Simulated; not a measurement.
## IrO2, first-principles data

IrO$_{2}$:
```yaml
crystal:
  lattice:
    - [4.43283, 0.00000, 0.00000]
    - [0.00000, 4.43283, 0.00000]
    - [0.00000, 0.00000, 3.13663]
  atoms:
    - { symbol: Ir, position: [0.00000, 0.00000, 0.00000] }
    - { symbol: Ir, position: [0.50000, 0.50000, 0.50000] }
    - { symbol: O, position: [0.30914, 0.30914, 0.00000] }
    - { symbol: O, position: [0.80914, 0.19086, 0.50000] }
    - { symbol: O, position: [0.19086, 0.80914, 0.50000] }
    - { symbol: O, position: [0.69086, 0.69086, 0.00000] }
```

Space group P4_2/mnm (No. 136), rutile; conventional cell a = b = 4.4328 Å, c = 3.1366 Å, α = β = γ = 90.00°.

Method: plane-wave PAW LDA. Geometry: relaxed at this level of theory. Other levels are named where they apply.

Cell and energy:

```json
{
 "volume_per_atom": "10.27 Å³",
 "density": "12.08 g/cm³",
 "Formation energy from the elements (no fitted shifts)": "-972 meV/atom"
}
```

Electronic structure:

```json
{
  "electronic_character": "metallic (no gap)",
  "Density of states at the Fermi level": "0.46 states/eV per atom (mean over ±0.08 eV)"
}
```

Mechanics:

```json
{
  "Bulk modulus (Birch–Murnaghan fit)": "313 GPa",
  "Pressure derivative B′": "4.6",
  "Elastic constants (relaxed ions, GPa)": "C11 = 354, C12 = 305, C13 = 234, C33 = 715, C44 = 114, C66 = 251",
  "mechanical_stability": "stable (all eigenvalues of C positive)",
  "hill_bulk_and_shear_moduli": "322 and 107 GPa",
  "Young's modulus": "288 GPa",
  "Poisson's ratio": "0.35",
  "debye_temperature_from_the_elastic_constants": "458 K"
}
```

Phonons:

```json
{
 "highest_zone_centre_frequency": "774 cm⁻¹",
 "zone_centre_stability": "no imaginary mode at Γ"
}
```

Measured values beside these (the calculation is for a static lattice, so differences also hold thermal and zero-point effects unless the basis says static lattice):

```tsv
quantity	measured	LDA	basis and source
a (Å)	4.505	4.433	room temperature; as given in Zenji Hiroi, Progress in Solid State Chemistry (2015), arXiv:1503.02262
c (Å)	3.159	3.137	room temperature; as given in Zenji Hiroi, Progress in Solid State Chemistry (2015), arXiv:1503.02262
ΔH_f (eV/atom)	-0.84	-0.97	room temperature; 298 K; sources disagree; as given in arXiv:1811.08952
```

The cell was relaxed with LDA under the symmetry of its start. The run is not spin-polarised. The volume moved by -18 % from the start of the relaxation. As this level gives no gap, shear constants depend on the k-mesh and smearing (Fermi–Dirac, 0.1 eV here). As this level gives no gap, phonon frequencies hold no LO–TO term and depend on the k-mesh and smearing (Fermi–Dirac, 0.1 eV here). The references are the lowest solids computed at this level, not always the standard phases (solids in place of the gases). Scalar-relativistic: spin–orbit coupling is off unless named, which matters more the heavier the elements.

Potentials: the later of the program's two PAW sets.
